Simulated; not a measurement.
# Si2+ (quartet): wave-function methods side by side at distance Si1–Si2 = 2.824 Å, cc-pVDZ

How much of the correlation energy of Si2+ (quartet) does each wave-function method recover here?

Method: cc-pVDZ, core rule «outside noble gas», up to 10 orbitals frozen; program: unnamed code, Gaussian basis.

Plan: UHF; CCSD(T) on ROHF; CCSD(T) on UHF; BCCD(T) on ROHF; CISD; CCSDT(Q) on ROHF; CCSDT(Q) on UHF; CISDTQ; CASSCF and MRCISD+Q, 5 electrons in 5 orbitals; CASSCF and NEVPT2, 5 electrons in 5 orbitals; CASSCF and MRCISD+Q, 7 electrons in 8 orbitals; CASSCF and NEVPT2, 7 electrons in 8 orbitals; Full CI.

22 further runs of the same task are left out: 17 that didn't finish, 5 set aside as unsound or not needed.

## 1. The geometry

The geometry derives from a PBE0/def2-TZVP stationary point (not a proven minimum). One bond is set to the value named and the two fragments are kept rigid.

2 atoms, charge 1, spin multiplicity 4.

Atoms are counted from 1 here; the program's logs count them from 0.

No contacts short enough for the rule that draws bonds.

Geometry (Å):

```
Si    0.00000    0.00000    0.00000
Si    0.00000    0.00000    2.82400
```

In the tables R marks a restricted open-shell determinant and U an unrestricted one; 'pair' is the active space of 5 electrons in 5 orbitals; 'valence' is the active space of 7 electrons in 8 orbitals; energies count from the table's Hartree-Fock row.

## 2. UHF

The input, in.yaml:

```yaml
crystal:
  periodic: [false, false, false]
  atoms:
    - {symbol: Si, position_ang: [0.000000, 0.000000, 0.000000]}
    - {symbol: Si, position_ang: [0.000000, 0.000000, 2.824000]}
basis:
  gaussian: {orbitals: cc-pVDZ}
total_charge: 1
magnetization: {spin_polarized: true, initial_magnetization: 3}
hamiltonian: {xc: hf}
output: {orbitals: {seedname: orbitals}}
```

The run is started by

```
> dft run in.yaml --threads 1 --pin off --events-out ev --progress --plain --max-ram 2393MiB
```

The log of the run:

```text
Functional definition: HF
  name "HF"
  cite "Fock, Z. Phys. 61, 126 (1930) doi:10.1007/BF01340294"
  parent pbe
  exchange = exact_x
  correlation = 0
370 factors; integrals over basis functions are off by at most 1.2e-3 eV
mean field evaluation 1: about -15713.1180 eV, gradient 3.9e0 eV
mean field evaluation 2: about -15713.2084 eV, gradient 3.8e0 eV
mean field evaluation 4: about -15713.4697 eV, gradient 4.6e-1 eV
mean field evaluation 8: about -15713.4755 eV, gradient 3.6e-3 eV
mean field evaluation 16: about -15713.4713 eV, gradient 4.1e-1 eV
mean field evaluation 32: about -15713.8146 eV, gradient 1.3e0 eV
mean field evaluation 64: about -15713.6303 eV, gradient 4.6e-1 eV
mean field evaluation 96: about -15712.7387 eV, gradient 5.2e0 eV
mean field evaluation 128: about -15713.6239 eV, gradient 8.0e-4 eV
mean field -15714.03625643 eV, -577.4801810676 hartree, gradient 3.1e-5 eV, S^2 3.779220; 7 other end points of the search recorded, 0 dependent functions left out
reference -15714.03625643 eV, -577.4801810676 hartree; 15, 12 occupied and 21, 24 virtual orbitals, 370 factors
Total energy: -15714.03625643 eV, -577.4801810676 hartree
```

Wall time 0.82 s (1 thread of Arm Neoverse V2, shared host).

From the report: ⟨S²⟩ of the determinant 3.779 (pure quartet: 3.75).

## 3. CCSD(T) on ROHF

The input, in.yaml:

```yaml
crystal:
  periodic: [false, false, false]
  atoms:
    - {symbol: Si, position_ang: [0.000000, 0.000000, 0.000000]}
    - {symbol: Si, position_ang: [0.000000, 0.000000, 2.824000]}
basis:
  gaussian: {orbitals: cc-pVDZ}
total_charge: 1
magnetization: {spin_polarized: false, initial_magnetization: 3}
correlation: {method: ccsd_t, electrons: outside_noble_gas}
output: {forces: true}
```

The command is unchanged.

The log of the run, shortened:

```text
Functional definition: HF
  name "HF"
  cite "Fock, Z. Phys. 61, 126 (1930) doi:10.1007/BF01340294"
  parent pbe
[...]
370 factors; integrals over basis functions are off by at most 1.2e-3 eV
[...]
mean field -15713.85452537 eV, -577.4735025741 hartree, gradient 4.2e-6 eV, S^2 3.750000; 13 other end points of the search recorded, 0 dependent functions left out
[...]
determinant -15713.85452537 eV, -577.4735025741 hartree, with singles and doubles -15717.68462229 eV, -577.6142560398 hartree
determinant -15713.42600772 eV, -577.4577548410 hartree, with singles and doubles -15717.68792937 eV, -577.6143775729 hartree
determinant -15713.38633902 eV, -577.4562970430 hartree, with singles and doubles -15716.98433274 eV, -577.5885208736 hartree
determinant -15712.11520963 eV, -577.4095838996 hartree, with singles and doubles -15715.89502498 eV, -577.5484895518 hartree
[...]
determinant -15713.42600772 eV, -577.4577548410 hartree, with singles and doubles -15717.68741808 eV, -577.6143587831 hartree
[...]
10 core orbitals not correlated: weight in the atoms' cores, before any rotation towards them, 1.000 or more for the frozen orbitals, at most 0.000 for the correlated occupied ones
reference -15713.42600772 eV, -577.4577548410 hartree; 5, 2 occupied and 21, 24 virtual orbitals, 370 factors
second order -3.37572178 eV of doubles, -0.02026304 eV of singles
cycle   1  -4.26141277 eV  change   -2.4e-6 eV  update   2.0e-6
[...]
cycle   3  -4.26141611 eV  change   -8.0e-7 eV  update   4.8e-7
perturbative correction -0.29103607 eV, -0.0106953783 hartree
WARN: these amplitudes may be one of several solutions (largest doubles amplitude 0.20, level shift 0.73 eV)
[...]
Total energy: -15717.97845990 eV, -577.6250543727 hartree
Atom 0 at     0.000000     0.000000     0.000000 Å, force     0.000000    -0.000000     1.841617 eV/Å
Atom 1 at     0.000000     0.000000     2.824000 Å, force    -0.000000    -0.000000    -1.841617 eV/Å
Dipole moment:     0.000000     0.000000     0.000000 e Å
```

Run time: 3.4 s. Hardware: 1 thread of Arm Neoverse V2, shared host.

From the report: correlation -4.5525 eV; T1 0.026; largest double amplitude 0.20. The report flags that the cluster equations may have other roots.

## 4. CCSD(T) on UHF

in.yaml, as its differences from that of step 3:

```diff
@@ -8,3 +8,3 @@
 total_charge: 1
-magnetization: {spin_polarized: false, initial_magnetization: 3}
+magnetization: {spin_polarized: true, initial_magnetization: 3}
 correlation: {method: ccsd_t, electrons: outside_noble_gas}
```

The command is unchanged.

The log of the run, shortened:

```text
Functional definition: HF
  name "HF"
  cite "Fock, Z. Phys. 61, 126 (1930) doi:10.1007/BF01340294"
  parent pbe
[...]
370 factors; integrals over basis functions are off by at most 1.2e-3 eV
[...]
mean field -15714.03625643 eV, -577.4801810676 hartree, gradient 1.7e-6 eV, S^2 3.779220; 17 other end points of the search recorded, 0 dependent functions left out
determinant -15714.03625643 eV, -577.4801810676 hartree, with singles and doubles -15717.67628404 eV, -577.6139496148 hartree
determinant -15713.62387986 eV, -577.4650265082 hartree, with singles and doubles -15716.99171085 eV, -577.5887920142 hartree
determinant -15713.47552480 eV, -577.4595745601 hartree, with singles and doubles -15717.69360294 eV, -577.6145860726 hartree
determinant -15712.29753536 eV, -577.4162842468 hartree, with singles and doubles -15715.90061497 eV, -577.5486949801 hartree
[...]
determinant -15713.47552480 eV, -577.4595745601 hartree, with singles and doubles -15717.69286483 eV, -577.6145589478 hartree
10 core orbitals not correlated: weight in the atoms' cores, before any rotation towards them, 1.000 or more for the frozen orbitals, at most 0.000 for the correlated occupied ones
reference -15713.47552480 eV, -577.4595745601 hartree; 5, 2 occupied and 21, 24 virtual orbitals, 370 factors
second order -3.31106132 eV of doubles, -0.00000000 eV of singles
cycle   1  -3.86541661 eV  change   -7.1e-1 eV  update   9.8e-2
[...]
cycle  13  -4.21733951 eV  change    4.6e-7 eV  update   2.7e-7
perturbative correction -0.28803265 eV, -0.0105850048 hartree
WARN: these amplitudes may be one of several solutions (largest doubles amplitude 0.20, level shift 0.77 eV)
[...]
Total energy: -15717.98089696 eV, -577.6251439333 hartree
Atom 0 at     0.000000     0.000000     0.000000 Å, force     0.000000     0.000000     1.839168 eV/Å
Atom 1 at     0.000000     0.000000     2.824000 Å, force    -0.000000    -0.000000    -1.839168 eV/Å
Dipole moment:     0.000000     0.000000    -0.000000 e Å
```

Wall time 3.1 s (1 thread of Arm Neoverse V2, shared host).

From the report: ⟨S²⟩ of the determinant 3.762 (pure quartet: 3.75); correlation -4.5054 eV; T1 0.024; largest double amplitude 0.20. The report flags that the cluster equations may have other roots.

## 5. BCCD(T) on ROHF

The input, in.yaml:

```yaml
crystal:
  periodic: [false, false, false]
  atoms:
    - {symbol: Si, position_ang: [0.000000, 0.000000, 0.000000]}
    - {symbol: Si, position_ang: [0.000000, 0.000000, 2.824000]}
basis:
  gaussian: {orbitals: cc-pVDZ}
total_charge: 1
magnetization: {spin_polarized: false, initial_magnetization: 3}
correlation: {method: bccd_t, electrons: outside_noble_gas}
```

Launched as before.

The log of the run, shortened:

```text
Functional definition: HF
  name "HF"
  cite "Fock, Z. Phys. 61, 126 (1930) doi:10.1007/BF01340294"
  parent pbe
[...]
370 factors; integrals over basis functions are off by at most 1.2e-3 eV
[...]
mean field -15713.85452537 eV, -577.4735025741 hartree, gradient 4.2e-6 eV, S^2 3.750000; 13 other end points of the search recorded, 0 dependent functions left out
[...]
determinant -15713.85452537 eV, -577.4735025741 hartree, with singles and doubles -15717.68462229 eV, -577.6142560398 hartree
determinant -15713.42600772 eV, -577.4577548410 hartree, with singles and doubles -15717.68792937 eV, -577.6143775729 hartree
determinant -15713.38633902 eV, -577.4562970430 hartree, with singles and doubles -15716.98433274 eV, -577.5885208736 hartree
determinant -15712.11520963 eV, -577.4095838996 hartree, with singles and doubles -15715.89502498 eV, -577.5484895518 hartree
determinant -15711.59081634 eV, -577.3903128016 hartree, with singles and doubles -15716.29944054 eV, -577.5633515496 hartree
determinant -15711.01105917 eV, -577.3690071187 hartree, with singles and doubles -15714.76360295 eV, -577.5069105590 hartree
determinant -15713.85452537 eV, -577.4735025741 hartree, with singles and doubles -15717.69245734 eV, -577.6145439727 hartree
determinant -15713.42600772 eV, -577.4577548410 hartree, with singles and doubles -15717.68741808 eV, -577.6143587831 hartree
[...]
10 core orbitals not correlated: weight in the atoms' cores, before any rotation towards them, 1.000 or more for the frozen orbitals, at most 0.000 for the correlated occupied ones
reference -15713.42600772 eV, -577.4577548410 hartree; 5, 2 occupied and 21, 24 virtual orbitals, 370 factors
second order -3.37572178 eV of doubles, -0.02026304 eV of singles
cycle   1  -4.24854641 eV  change    1.3e-2 eV  update   6.6e-3
[...]
cycle   8  -4.24608722 eV  change    4.8e-6 eV  update   5.3e-6
perturbative correction -0.30397080 eV, -0.0111707208 hartree
WARN: these amplitudes may be one of several solutions (largest doubles amplitude 0.20, level shift 0.73 eV)
Total energy: -15717.97606573 eV, -577.6249663889 hartree
```

Wall time 2.6 s (1 thread of Arm Neoverse V2, shared host).

From the report: correlation -4.5501 eV; largest double amplitude 0.20. The report flags that the cluster equations may have other roots.

## 6. CISD

in.yaml, as its differences from that of step 5:

```diff
@@ -9,2 +9,2 @@
 magnetization: {spin_polarized: false, initial_magnetization: 3}
-correlation: {method: bccd_t, electrons: outside_noble_gas}
+correlation: {active_space: {ras: {orbitals: [2, 3, 21], electrons: 7, max_holes: 2, max_particles: 2}, fixed_orbitals: true}}
```

Same command.

The log of the run:

```text
Functional definition: HF
  name "HF"
  cite "Fock, Z. Phys. 61, 126 (1930) doi:10.1007/BF01340294"
  parent pbe
  exchange = exact_x
  correlation = 0
370 factors; integrals over basis functions are off by at most 1.2e-3 eV
mean field evaluation 1: about -15713.1712 eV, gradient 3.5e0 eV
mean field evaluation 2: about -15713.2555 eV, gradient 3.5e0 eV
mean field evaluation 4: about -15713.4187 eV, gradient 4.6e-1 eV
mean field evaluation 8: about -15713.4260 eV, gradient 4.5e-4 eV
mean field evaluation 16: about -15713.4260 eV, gradient 1.3e-4 eV
mean field evaluation 32: about -15713.8545 eV, gradient 6.9e-5 eV
mean field evaluation 64: about -15713.7329 eV, gradient 7.3e-1 eV
mean field evaluation 96: about -15713.3863 eV, gradient 5.2e-5 eV
mean field -15713.85452537 eV, -577.4735025741 hartree, gradient 4.2e-6 eV, S^2 3.750000; 9 other end points of the search recorded, 0 dependent functions left out
reference -15713.85452537 eV, -577.4735025741 hartree; 15, 12 occupied and 21, 24 virtual orbitals, 370 factors
state -15717.47325918 eV, -577.6064885889 hartree
Total energy: -15717.47325918 eV, -577.6064885889 hartree
```

Wall time 1.3 s (1 thread of Arm Neoverse V2, shared host).

From the report: 6,245 determinants.

## 7. CCSDT(Q) on ROHF

in.yaml, as its differences from that of step 6:

```diff
@@ -9,2 +9,2 @@
 magnetization: {spin_polarized: false, initial_magnetization: 3}
-correlation: {active_space: {ras: {orbitals: [2, 3, 21], electrons: 7, max_holes: 2, max_particles: 2}, fixed_orbitals: true}}
+correlation: {method: ccsdt_q, electrons: outside_noble_gas}
```

Same command.

The log of the run, shortened:

```text
Functional definition: HF
  name "HF"
  cite "Fock, Z. Phys. 61, 126 (1930) doi:10.1007/BF01340294"
  parent pbe
[...]
660 factors; integrals over basis functions are off by at most 2.4e-7 eV
[...]
mean field -15713.85456293 eV, -577.4735039544 hartree, gradient 4.2e-6 eV, S^2 3.750000; 16 other end points of the search recorded, 0 dependent functions left out
[...]
determinant -15713.85456293 eV, -577.4735039544 hartree, with singles and doubles -15717.68466634 eV, -577.6142576587 hartree
determinant -15713.42607128 eV, -577.4577571768 hartree, with singles and doubles -15717.68797547 eV, -577.6143792670 hartree
determinant -15713.38636712 eV, -577.4562980757 hartree, with singles and doubles -15716.98437580 eV, -577.5885224558 hartree
determinant -15712.11524708 eV, -577.4095852760 hartree, with singles and doubles -15715.89507205 eV, -577.5484912817 hartree
determinant -15711.59082367 eV, -577.3903130710 hartree, with singles and doubles -15716.29947650 eV, -577.5633528711 hartree
determinant -15711.01108018 eV, -577.3690078907 hartree, with singles and doubles -15714.76364345 eV, -577.5069120473 hartree
determinant -15713.85456293 eV, -577.4735039544 hartree, with singles and doubles -15717.69250289 eV, -577.6145456466 hartree
determinant -15713.42607128 eV, -577.4577571768 hartree, with singles and doubles -15717.68746402 eV, -577.6143604714 hartree
10 core orbitals not correlated: weight in the atoms' cores, before any rotation towards them, 1.000 or more for the frozen orbitals, at most 0.000 for the correlated occupied ones
reference -15713.42607128 eV, -577.4577571768 hartree; 5, 2 occupied and 21, 24 virtual orbitals, 660 factors
second order -3.37568231 eV of doubles, -0.02026137 eV of singles
cycle   1  -3.92124362 eV  change   -6.8e-1 eV  update   1.1e-1
[...]
cycle  17  -4.63039132 eV  change   -7.5e-7 eV  update   4.7e-7
perturbative correction -0.03023775 eV, -0.0011112168 hartree
WARN: these amplitudes may be one of several solutions (largest doubles amplitude 0.27, level shift 0.73 eV)
Total energy: -15718.08670034 eV, -577.6290321358 hartree
```

Wall time 6.5 s (1 thread of Arm Neoverse V2, shared host).

From the report: correlation -4.6606 eV; T1 0.028; largest double amplitude 0.27. The report flags that the cluster equations may have other roots.

## 8. CCSDT(Q) on UHF

in.yaml, as its differences from that of step 7:

```diff
@@ -8,3 +8,3 @@
 total_charge: 1
-magnetization: {spin_polarized: false, initial_magnetization: 3}
+magnetization: {spin_polarized: true, initial_magnetization: 3}
 correlation: {method: ccsdt_q, electrons: outside_noble_gas}
```

The command is unchanged.

The log of the run, shortened:

```text
Functional definition: HF
  name "HF"
  cite "Fock, Z. Phys. 61, 126 (1930) doi:10.1007/BF01340294"
  parent pbe
[...]
660 factors; integrals over basis functions are off by at most 2.4e-7 eV
[...]
mean field -15714.03629113 eV, -577.4801823426 hartree, gradient 1.8e-6 eV, S^2 3.779219; 16 other end points of the search recorded, 0 dependent functions left out
determinant -15714.03629113 eV, -577.4801823426 hartree, with singles and doubles -15717.67632868 eV, -577.6139512555 hartree
determinant -15713.62390831 eV, -577.4650275537 hartree, with singles and doubles -15716.99175370 eV, -577.5887935888 hartree
determinant -15713.47558435 eV, -577.4595767485 hartree, with singles and doubles -15717.69347279 eV, -577.6145812899 hartree
determinant -15712.29757266 eV, -577.4162856173 hartree, with singles and doubles -15715.90066224 eV, -577.5486967172 hartree
determinant -15711.66712692 eV, -577.3931171640 hartree, with singles and doubles -15716.30934119 eV, -577.5637153915 hartree
determinant -15711.13992643 eV, -577.3737429032 hartree, with singles and doubles -15714.76906503 eV, -577.5071112867 hartree
determinant -15714.03629113 eV, -577.4801823426 hartree, with singles and doubles -15717.68622503 eV, -577.6143149394 hartree
determinant -15713.47558435 eV, -577.4595767485 hartree, with singles and doubles -15717.69291059 eV, -577.6145606294 hartree
10 core orbitals not correlated: weight in the atoms' cores, before any rotation towards them, 1.000 or more for the frozen orbitals, at most 0.000 for the correlated occupied ones
reference -15713.47558435 eV, -577.4595767485 hartree; 5, 2 occupied and 21, 24 virtual orbitals, 660 factors
second order -3.31102850 eV of doubles, -0.00000000 eV of singles
cycle   1  -3.86540555 eV  change   -7.1e-1 eV  update   1.1e-1
[...]
cycle  17  -4.58232424 eV  change    2.6e-7 eV  update   5.3e-7
perturbative correction -0.02976828 eV, -0.0010939643 hartree
WARN: these amplitudes may be one of several solutions (largest doubles amplitude 0.27, level shift 0.77 eV)
Total energy: -15718.08767687 eV, -577.6290680224 hartree
```

Wall time 6.5 s (1 thread of Arm Neoverse V2, shared host).

From the report: ⟨S²⟩ of the determinant 3.762 (pure quartet: 3.75); correlation -4.6121 eV; T1 0.026; largest double amplitude 0.27. The report flags that the cluster equations may have other roots.

## 9. CISDTQ

The input, in.yaml:

```yaml
crystal:
  periodic: [false, false, false]
  atoms:
    - {symbol: Si, position_ang: [0.000000, 0.000000, 0.000000]}
    - {symbol: Si, position_ang: [0.000000, 0.000000, 2.824000]}
basis:
  gaussian: {orbitals: cc-pVDZ}
total_charge: 1
magnetization: {spin_polarized: false, initial_magnetization: 3}
correlation: {active_space: {ras: {orbitals: [2, 3, 21], electrons: 7, max_holes: 4, max_particles: 4}, fixed_orbitals: true}}
```

Launched as before.

The log of the run:

```text
Functional definition: HF
  name "HF"
  cite "Fock, Z. Phys. 61, 126 (1930) doi:10.1007/BF01340294"
  parent pbe
  exchange = exact_x
  correlation = 0
370 factors; integrals over basis functions are off by at most 1.2e-3 eV
mean field evaluation 1: about -15713.1712 eV, gradient 3.5e0 eV
mean field evaluation 2: about -15713.2555 eV, gradient 3.5e0 eV
mean field evaluation 4: about -15713.4187 eV, gradient 4.6e-1 eV
mean field evaluation 8: about -15713.4260 eV, gradient 4.5e-4 eV
mean field evaluation 16: about -15713.4260 eV, gradient 1.3e-4 eV
mean field evaluation 32: about -15713.8545 eV, gradient 6.9e-5 eV
mean field evaluation 64: about -15713.7329 eV, gradient 7.3e-1 eV
mean field evaluation 96: about -15713.3863 eV, gradient 5.2e-5 eV
mean field -15713.85452537 eV, -577.4735025741 hartree, gradient 4.2e-6 eV, S^2 3.750000; 9 other end points of the search recorded, 0 dependent functions left out
reference -15713.85452537 eV, -577.4735025741 hartree; 15, 12 occupied and 21, 24 virtual orbitals, 370 factors
state -15718.06748445 eV, -577.6283259649 hartree
Total energy: -15718.06748445 eV, -577.6283259649 hartree
```

Wall time 34 s (1 thread of Arm Neoverse V2, shared host).

From the report: 636,482 determinants.

## 10. CASSCF and MRCISD+Q, 5 electrons in 5 orbitals

in.yaml, as its differences from that of step 9:

```diff
@@ -9,2 +9,2 @@
 magnetization: {spin_polarized: false, initial_magnetization: 3}
-correlation: {active_space: {ras: {orbitals: [2, 3, 21], electrons: 7, max_holes: 4, max_particles: 4}, fixed_orbitals: true}}
+correlation: {method: fic_mrcisd_q, electrons: outside_noble_gas, active_space: {window: {electrons: 5, orbitals: 5}}}
```

Launched as before.

The log of the run, shortened:

```text
Functional definition: HF
  name "HF"
  cite "Fock, Z. Phys. 61, 126 (1930) doi:10.1007/BF01340294"
  parent pbe
[...]
370 factors; integrals over basis functions are off by at most 1.2e-3 eV
[...]
mean field -15713.85452537 eV, -577.4735025741 hartree, gradient 4.2e-6 eV, S^2 3.750000; 9 other end points of the search recorded, 0 dependent functions left out
reference -15713.42600772 eV, -577.4577548410 hartree; 15, 12 occupied and 21, 24 virtual orbitals, 370 factors
state -15714.24827348 eV, -577.4879725504 hartree
contracted CI cycle   1: correlation 0.00000000 eV, 0.0000000000 hartree, residual 1.00e1 eV
contracted CI cycle   2: correlation -3.02706932 eV, -0.1112427458 hartree, residual 2.03e0 eV
contracted CI cycle   3: correlation -3.16569286 eV, -0.1163370668 hartree, residual 6.67e-1 eV
contracted CI cycle   4: correlation -3.18390555 eV, -0.1170063707 hartree, residual 3.14e-1 eV
contracted CI cycle   5: correlation -3.18891562 eV, -0.1171904876 hartree, residual 1.89e-1 eV
contracted CI cycle   6: correlation -3.19057223 eV, -0.1172513669 hartree, residual 1.05e-1 eV
contracted CI cycle   7: correlation -3.19098957 eV, -0.1172667039 hartree, residual 4.03e-2 eV
contracted CI cycle   8: correlation -3.19104302 eV, -0.1172686681 hartree, residual 1.37e-2 eV
contracted CI cycle   9: correlation -3.19104904 eV, -0.1172688894 hartree, residual 5.02e-3 eV
contracted CI cycle  10: correlation -3.19104996 eV, -0.1172689231 hartree, residual 2.10e-3 eV
contracted CI cycle  11: correlation -3.19105013 eV, -0.1172689291 hartree, residual 9.44e-4 eV
contracted CI cycle  12: correlation -3.19105016 eV, -0.1172689304 hartree, residual 4.47e-4 eV
state -15714.24827348 eV, -577.4879725504 hartree; corrected -15717.84921941 eV, -577.6203048723 hartree
Total energy: -15717.84921941 eV, -577.6203048723 hartree
```

Wall time 3.8 s (1 thread of Arm Neoverse V2, shared host).

From the report: 12 determinants; active occupations 1.96, 1.00, 1.00, 1.00, 0.05.

(Continued in part 2 of 2.)
